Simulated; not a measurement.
# SiH4 (singlet): one geometry, many settings at scale of all distances = 1.102

Aim: run SiH4 (singlet) at one geometry under a spread of methods and options, and see what each costs and gives.

The runs use an electronic-structure code, Gaussian basis; the settings change from run to run.

17 further runs of the same task are left out: 1 for a known fault of the program, 12 that didn't finish, 4 set aside as unsound or not needed.

### Step 1. The geometry

The geometry derives from a PBE0/def2-TZVP stationary point (not a proven minimum). All distances are scaled together.

5 atoms, charge 0, spin multiplicity 1.

Atoms are counted from 1 here; the program's logs count them from 0.

Bond lengths: Si1–H2 1.636 Å, Si1–H3 1.636 Å, Si1–H4 1.636 Å, Si1–H5 1.636 Å. Angles: H2–Si1–H3 109.5°, H2–Si1–H4 109.5°, H2–Si1–H5 109.5°, H3–Si1–H4 109.5°, H3–Si1–H5 109.5°, H4–Si1–H5 109.5°.

### Step 2. NEVPT2(2,5)/cc-pVDZ

The input, in.yaml:

```yaml
crystal:
  periodic: [false, false, false]
  atoms:
    - {symbol: Si, position_ang: [0.000000, 0.000000, 0.000000]}
    - {symbol: H, position_ang: [0.943147, 0.946337, 0.944227]}
    - {symbol: H, position_ang: [-0.947225, -0.941575, 0.944905]}
    - {symbol: H, position_ang: [-0.941913, 0.942799, -0.948986]}
    - {symbol: H, position_ang: [0.945991, -0.947561, -0.940146]}
basis:
  gaussian: {orbitals: cc-pVDZ}
correlation: {method: sc_nevpt2, electrons: outside_noble_gas, active_space: {window: {electrons: 2, orbitals: 5}, states: [{multiplicity: 1, weights: [0.5, 0.5, 1, 1]}, {multiplicity: 3, weights: [1]}]}}
scf: {lower_state_search: off}
```

Run with:

```
> dft run in.yaml --threads 1 --pin off --events-out ev --progress --plain --max-ram 2393MiB
```

Standard output (excerpt; [...] marks lines left out):

```text
Functional definition: HF
  name "HF"
  cite "Fock, Z. Phys. 61, 126 (1930) doi:10.1007/BF01340294"
  parent pbe
[...]
729 factors; integrals over basis functions are off by at most 9.4e-8 eV
[...]
mean field -7924.38667625 eV, -291.2158390101 hartree, gradient 7.8e-7 eV, S^2 0.000000; 0 other end points of the search recorded, 0 dependent functions left out
reference -7924.38667625 eV, -291.2158390101 hartree; 9, 9 occupied and 29, 29 virtual orbitals, 729 factors
state -7924.15718493 eV, -291.2074053594 hartree
state -7914.94782684 eV, -290.8689676922 hartree
state -7914.94782644 eV, -290.8689676775 hartree
state -7914.53263418 eV, -290.8537096432 hartree
state -7924.15718493 eV, -291.2074053594 hartree; corrected -7927.68682661 eV, -291.3371172989 hartree
state -7914.94782684 eV, -290.8689676922 hartree; corrected -7918.13815173 eV, -290.9862099693 hartree
state -7914.94782644 eV, -290.8689676775 hartree; corrected -7918.13815133 eV, -290.9862099546 hartree
state -7914.53263418 eV, -290.8537096432 hartree; corrected -7917.77220655 eV, -290.9727617319 hartree
state -7916.91899913 eV, -290.9414069376 hartree
state -7916.91899913 eV, -290.9414069376 hartree; corrected -7920.01738119 eV, -291.0552703783 hartree
an earlier search ended where averaged states of different weights were degenerate, so these states were given the mean of their weights and the orbitals were optimised with it
Total energy: -7919.71005709 eV, -291.0439764256 hartree
Checks for a lower state left out: stability, starts, cluster_reference, orbital_swaps, neighbouring_geometries, increment
```

Wall time 1.8 s (1 thread of Intel Xeon Platinum 8488C, shared host).

From the report: 17 determinants; active occupations (of the averaged states) 1.11, 0.28, 0.24, 0.19, 0.19.

### Step 3. CCSDT(Q)/B on RHF/cc-pVDZ

in.yaml: that of step 2 with these lines changed.

```diff
@@ -10,3 +10,3 @@
   gaussian: {orbitals: cc-pVDZ}
-correlation: {method: sc_nevpt2, electrons: outside_noble_gas, active_space: {window: {electrons: 2, orbitals: 5}, states: [{multiplicity: 1, weights: [0.5, 0.5, 1, 1]}, {multiplicity: 3, weights: [1]}]}}
-scf: {lower_state_search: off}
+magnetization: {spin_polarized: false}
+correlation: {method: ccsdt_q_b, electrons: outside_noble_gas}
```

The command is unchanged.

Standard output (excerpt; [...] marks lines left out):

```text
Functional definition: HF
  name "HF"
  cite "Fock, Z. Phys. 61, 126 (1930) doi:10.1007/BF01340294"
  parent pbe
[...]
729 factors; integrals over basis functions are off by at most 9.4e-8 eV
[...]
mean field -7924.38667625 eV, -291.2158390101 hartree, gradient 7.8e-7 eV, S^2 0.000000; 0 other end points of the search recorded, 0 dependent functions left out
5 core orbitals not correlated: weight in the atoms' cores, before any rotation towards them, 1.000 or more for the frozen orbitals, at most 0.000 for the correlated occupied ones
reference -7924.38667625 eV, -291.2158390101 hartree; 4, 4 occupied and 29, 29 virtual orbitals, 729 factors
second order -3.20087593 eV of doubles, -0.00000000 eV of singles
cycle   1  -3.83637866 eV  change   -6.4e-1 eV  update   6.5e-2
[...]
cycle  11  -4.19374232 eV  change   -2.3e-7 eV  update   4.1e-7
perturbative correction -0.00212117 eV, -0.0000779514 hartree
Total energy: -7928.58253974 eV, -291.3700341491 hartree
```

Run time: 1.9 s. Hardware: 1 thread of Intel Xeon Platinum 8488C, shared host.

From the report: correlation -4.1959 eV; T1 0.011; largest double amplitude 0.04.

### Step 4. CCSDT on RHF/def2-SVP

in.yaml: that of step 3 with these lines changed.

```diff
@@ -9,4 +9,4 @@
 basis:
-  gaussian: {orbitals: cc-pVDZ}
+  gaussian: {orbitals: def2-SVP}
 magnetization: {spin_polarized: false}
-correlation: {method: ccsdt_q_b, electrons: outside_noble_gas}
+correlation: {method: ccsdt, electrons: valence}
```

Launched as before.

Standard output (excerpt; [...] marks lines left out):

```text
Functional definition: HF
  name "HF"
  cite "Fock, Z. Phys. 61, 126 (1930) doi:10.1007/BF01340294"
  parent pbe
[...]
662 factors; integrals over basis functions are off by at most 1.5e-7 eV
[...]
mean field -7921.90525129 eV, -291.1246483248 hartree, gradient 5.7e-7 eV, S^2 0.000000; 0 other end points of the search recorded, 0 dependent functions left out
5 core orbitals not correlated: weight in the atoms' cores, before any rotation towards them, 1.000 or more for the frozen orbitals, at most 0.000 for the correlated occupied ones
reference -7921.90525129 eV, -291.1246483248 hartree; 4, 4 occupied and 29, 29 virtual orbitals, 662 factors
second order -3.16395470 eV of doubles, -0.00000000 eV of singles
cycle   1  -3.77614269 eV  change   -6.1e-1 eV  update   6.4e-2
[...]
cycle  11  -4.12526362 eV  change   -3.3e-7 eV  update   4.0e-7
Total energy: -7926.03051491 eV, -291.2762489665 hartree
```

Run time: 1.1 s. Hardware: 1 thread of Intel Xeon Platinum 8488C, shared host.

From the report: correlation -4.1253 eV; T1 0.011; largest double amplitude 0.05.

### Step 5. HF/6-31G*

in.yaml: that of step 4 with these lines changed.

```diff
@@ -9,4 +9,5 @@
 basis:
-  gaussian: {orbitals: def2-SVP}
+  gaussian: {orbitals: "6-31G*"}
 magnetization: {spin_polarized: false}
-correlation: {method: ccsdt, electrons: valence}
+hamiltonian: {xc: hf}
+output: {orbitals: {seedname: orbitals}}
```

Launched as before.

Standard output:

```text
Functional definition: HF
  name "HF"
  cite "Fock, Z. Phys. 61, 126 (1930) doi:10.1007/BF01340294"
  parent pbe
  exchange = exact_x
  correlation = 0
293 factors; integrals over basis functions are off by at most 7.5e-4 eV
mean field evaluation 1: about -7923.3194 eV, gradient 8.5e0 eV
mean field evaluation 2: about -7923.3226 eV, gradient 8.5e0 eV
mean field evaluation 4: about -7923.7587 eV, gradient 3.2e-1 eV
mean field evaluation 8: about -7923.7595 eV, gradient 1.6e-5 eV
mean field -7923.75948447 eV, -291.1927901370 hartree, gradient 1.6e-5 eV, S^2 0.000000; 0 other end points of the search recorded, 0 dependent functions left out
reference -7923.75948447 eV, -291.1927901370 hartree; 9, 9 occupied and 18, 18 virtual orbitals, 293 factors
Total energy: -7923.75948447 eV, -291.1927901370 hartree
```

Run time: 0.15 s. Hardware: 1 thread of Intel Xeon Platinum 8488C, shared host.

### Step 6. CASSCF(8,5)/def2-SVP

in.yaml: that of step 5 with these lines changed.

```diff
@@ -9,5 +9,5 @@
 basis:
-  gaussian: {orbitals: "6-31G*"}
-magnetization: {spin_polarized: false}
-hamiltonian: {xc: hf}
-output: {orbitals: {seedname: orbitals}}
+  gaussian: {orbitals: def2-SVP}
+correlation: {active_space: {window: {electrons: 8, orbitals: 5}}}
+accuracy: high
+output: {forces: true}
```

Launched as before.

Standard output (excerpt; [...] marks lines left out):

```text
Functional definition: HF
  name "HF"
  cite "Fock, Z. Phys. 61, 126 (1930) doi:10.1007/BF01340294"
  parent pbe
[...]
762 factors; integrals over basis functions are off by at most 3.2e-9 eV
[...]
mean field -7921.90525130 eV, -291.1246483250 hartree, gradient 2.1e-8 eV, S^2 0.000000; 0 other end points of the search recorded, 0 dependent functions left out
reference -7921.90525130 eV, -291.1246483250 hartree; 9, 9 occupied and 29, 29 virtual orbitals, 762 factors
state -7922.35635295 eV, -291.1412260049 hartree
[...]
WARN: the results are in doubt because the forces break the atoms' symmetry
Total energy: -7922.35635295 eV, -291.1412260049 hartree
Atom 0 at     0.000000     0.000000     0.000000 Å, force    -0.286244     0.286719     0.285512 eV/Å
Atom 1 at     0.943147     0.946337     0.944227 Å, force    -1.337090    -1.321790    -1.319135 eV/Å
Atom 2 at    -0.947225    -0.941575     0.944905 Å, force     1.323056     1.334894    -1.320089 eV/Å
Atom 3 at    -0.941913     0.942799    -0.948986 Å, force     1.315887    -1.317118     1.344965 eV/Å
Atom 4 at     0.945991    -0.947561    -0.940146 Å, force    -1.015609     1.017295     1.008747 eV/Å
Dipole moment:     0.015118    -0.015144    -0.015080 e Å
In doubt: the forces break the atoms' symmetry
```

Run time: 4.6 s. Hardware: 1 thread of Intel Xeon Platinum 8488C, shared host.

From the report: 25 determinants; active occupations 2.00, 2.00, 2.00, 1.97, 0.03. The program marks this result as in doubt; its last lines say why.

### Step 7. The runs in one table

Where basis and cores are those of an earlier RCCSDT(Q)/cc-pVDZ run (-7928.5827 eV), and the state is the same kind, the miss against it is given. † marks a result that the program doubts.

```
                                       level         correlated  functions  energy (eV)  from RCCSDT(Q) (meV)    time
NEVPT2(2,5)/cc-pVDZ (mean of several states)  outside noble gas         38   -7919.7101                         1.8 s
                   CCSDT(Q)/B on RHF/cc-pVDZ  outside noble gas         38   -7928.5825                   0.1   1.9 s
                       CCSDT on RHF/def2-SVP            valence         38   -7926.0305                         1.1 s
                                   HF/6-31G*                            27   -7923.7595                        0.15 s
                      CASSCF(8,5)/def2-SVP †                            38   -7922.3564                         4.6 s
```

### Step 8. Summary of results

| quantity | value |
| --- | --- |
| runs | 5 |
| quickest | HF/6-31G*, 0.15 s |
| slowest | CASSCF(8,5)/def2-SVP †, 4.6 s |

In words: Total energies in different bases, with other cores or another treatment of relativity can't be set against each other. CASSCF(8,5)/def2-SVP † took 31 times as long as HF/6-31G*; the jobs differ in more than the method.
